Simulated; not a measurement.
# SiN₂H (doublet): trial inputs and their diagnosis at a displaced geometry (v1)

3 inputs are run for SiN₂H (doublet) as typed; the log has to tell whether the result can be used and what must change.

Computed with an electronic-structure code, Gaussian basis. Level: the settings change from run to run.

23 further runs of the same task are left out: 4 for a known fault of the program, 6 that didn't finish, 13 set aside as unsound or not needed. Runs told in other sessions of the task aren't counted.

### 1 The system

The geometry is a PBE0/def2-TZVP stationary point (not a proven minimum) with its atoms shifted at random (size 0.040 Å).

4 atoms, charge 0, spin multiplicity 2.

Atoms are counted from 1 here; the program's logs count them from 0.

Bond lengths: Si1–N2 1.675 Å, Si1–N3 1.726 Å, Si1–H4 1.449 Å. Angles: N2–Si1–N3 56.4°, N2–Si1–H4 151.0°, N3–Si1–H4 152.6°.

### 2 Try 1

File in.yaml:

```yaml
crystal:
  periodic: [false, false, false]
  atoms:
    - {symbol: Si, position_ang: [-0.010373, -0.006282, 0.709823]}
    - {symbol: N, position_ang: [-0.011207, -0.795631, -0.767980]}
    - {symbol: N, position_ang: [0.036757, 0.810093, -0.810593]}
    - {symbol: H, position_ang: [-0.066019, -0.025928, 2.157745]}
basis:
  gaussian: {orbitals: cc-pVDZ}
magnetization: {spin_polarized: false, initial_magnetization: 1}
correlation: {method: mrci, electrons: valence}
```

Run with:

```sh
$ dft run in.yaml --threads 1 --pin off --events-out ev --progress --plain --max-ram 2393MiB
```

The log of the run:

```text
Error: YAML parse error: error: line 11 column 23: unknown variant `mrci`, expected one of mp2, rpa, ccsd, ccsd_t, bccd, bccd_t, ccsdt, ccsdt_q, ccsdt_q_b, ccsdtq, fci, sc_nevpt2, fic_nevpt4_sd, fic_mrcisd_q, fic_mrcisd_q_relaxed
  --> <input>:11:23
   |
 9 |   gaussian: {orbitals: cc-pVDZ}
10 | magnetization: {spin_polarized: false, initial_magnetization: 1}
11 | correlation: {method: mrci, electrons: valence}
   |                       ^ unknown variant `mrci`, expected one of mp2, rpa, ccsd, ccsd_t, bccd, bccd_t, ccsdt, ccsdt_q, ccsdt_q_b, ccsdtq, fci, sc_nevpt2, fic_nevpt4_sd, fic_mrcisd_q, fic_mrcisd_q_relaxed
```

Wall time 0.03 s (1 thread of Arm Neoverse V1, shared host).

Diagnosis: The run was refused. The method's name isn't one that the program knows. Cure: name one from the list in the message.

### 3 Try 2

File in.yaml:

```yaml
crystal:
  periodic: [false, false, false]
  atoms:
    - {symbol: Si, position_ang: [-0.010373, -0.006282, 0.709823]}
    - {symbol: N, position_ang: [-0.011207, -0.795631, -0.767980]}
    - {symbol: N, position_ang: [0.036757, 0.810093, -0.810593]}
    - {symbol: H, position_ang: [-0.066019, -0.025928, 2.157745]}
basis:
  gaussian: {orbitals: cc-pVDZ}
magnetization: {spin_polarized: false, initial_magnetization: 1}
hamiltonian: {pseudopotentials: {relativity: scalar}}
correlation: {method: mp4, electrons: outside_noble_gas}
```

Launched as before.

The log of the run:

```text
Error: YAML parse error: error: line 12 column 23: unknown variant `mp4`, expected one of mp2, rpa, ccsd, ccsd_t, bccd, bccd_t, ccsdt, ccsdt_q, ccsdt_q_b, ccsdtq, fci, sc_nevpt2, fic_nevpt4_sd, fic_mrcisd_q, fic_mrcisd_q_relaxed
  --> <input>:12:23
   |
10 | magnetization: {spin_polarized: false, initial_magnetization: 1}
11 | hamiltonian: {pseudopotentials: {relativity: scalar}}
12 | correlation: {method: mp4, electrons: outside_noble_gas}
   |                       ^ unknown variant `mp4`, expected one of mp2, rpa, ccsd, ccsd_t, bccd, bccd_t, ccsdt, ccsdt_q, ccsdt_q_b, ccsdtq, fci, sc_nevpt2, fic_nevpt4_sd, fic_mrcisd_q, fic_mrcisd_q_relaxed
```

It took 0.03 s on 1 thread of Arm Neoverse V1, shared host.

**Diagnosis.** The run was refused. The method's name isn't one that the program knows. To mend it, name one from the list in the message.

### 4 Try 3

File in.yaml:

```yaml
crystal:
  periodic: [false, false, false]
  atoms:
    - {symbol: Si, position_ang: [-0.005489, -0.003324, 0.375638]}
    - {symbol: N, position_ang: [-0.005931, -0.421048, -0.406415]}
    - {symbol: N, position_ang: [0.019452, 0.428701, -0.428966]}
    - {symbol: H, position_ang: [-0.034937, -0.013721, 1.141879]}
basis:
  gaussian: {orbitals: cc-pVDZ}
magnetization: {spin_polarized: false, initial_magnetization: 1}
correlation: {method: bccd_t, electrons: valence, diis_vectors: 2}
```

The command is unchanged.

The log of the run, shortened:

```text
Functional definition: HF
  name "HF"
  cite "Fock, Z. Phys. 61, 126 (1930) doi:10.1007/BF01340294"
  parent pbe
[...]
505 factors; integrals over basis functions are off by at most 6.8e-4 eV
[...]
mean field -10705.80967338 eV, -393.4312488384 hartree, gradient 3.8e-6 eV, S^2 0.750000; 9 other end points of the search recorded, 0 dependent functions left out
[...]
determinant -10705.80967338 eV, -393.4312488384 hartree, with singles and doubles -10715.29370971 eV, -393.7797807448 hartree
determinant -10705.30439021 eV, -393.4126800244 hartree, with singles and doubles -10714.81267087 eV, -393.7621028934 hartree
determinant -10704.76056934 eV, -393.3926949758 hartree, with singles and doubles -10714.42016028 eV, -393.7476783956 hartree
determinant -10703.78004637 eV, -393.3566614214 hartree, with singles and doubles -10713.31840242 eV, -393.7071895408 hartree
determinant -10702.45969817 eV, -393.3081395200 hartree, with singles and doubles -10712.06144855 eV, -393.6609973381 hartree
determinant -10705.80967338 eV, -393.4312488384 hartree, with singles and doubles -10715.29513436 eV, -393.7798331000 hartree
determinant -10705.30439021 eV, -393.4126800244 hartree, with singles and doubles -10714.81289763 eV, -393.7621112269 hartree
unrestricted determinant -10706.42378849 eV, -393.4538171524 hartree, S^2 1.7695
7 core orbitals not correlated: weight in the atoms' cores, before any rotation towards them, 0.991 or more for the frozen orbitals, at most 0.006 for the correlated occupied ones
reference -10705.80967338 eV, -393.4312488384 hartree; 8, 7 occupied and 36, 37 virtual orbitals, 505 factors
second order -8.75486867 eV of doubles, -0.08461102 eV of singles
cycle   1  -9.46991657 eV  change    1.6e-2 eV  update   1.2e-2
[...]
cycle  28  -9.46799341 eV  change   -6.6e-6 eV  update   1.5e-5
perturbative correction -0.22466727 eV, -0.0082563698 hartree
Total energy: -10715.50233406 eV, -393.7874475483 hartree
```

Run time: 20 s. Hardware: 1 thread of Arm Neoverse V1, shared host.

Diagnosis: The run converged, which proves nothing about the input. The coordinates are scaled by the bohr-ångström factor. The shortest distance is 0.77 Å, against 1.45 Å in the geometry of step 1. Its energy belongs to another geometry. To mend it, restore the coordinates in ångström.

### 5 Summary

```tsv
try	level	ended	cause	time
1	'mrci'/cc-pVDZ	refused	the method's name isn't one that the program knows	0.03 s
2	'mp4'/cc-pVDZ	refused	the method's name isn't one that the program knows	0.03 s
3	BCCD(T) on ROHF/cc-pVDZ	converged	the coordinates are scaled by the bohr-ångström factor	20 s
```

2 refused, 1 converged. The input that converges on a wrong geometry or spin is the dangerous one: no error points at it, so geometry and ⟨S²⟩ have to be checked.
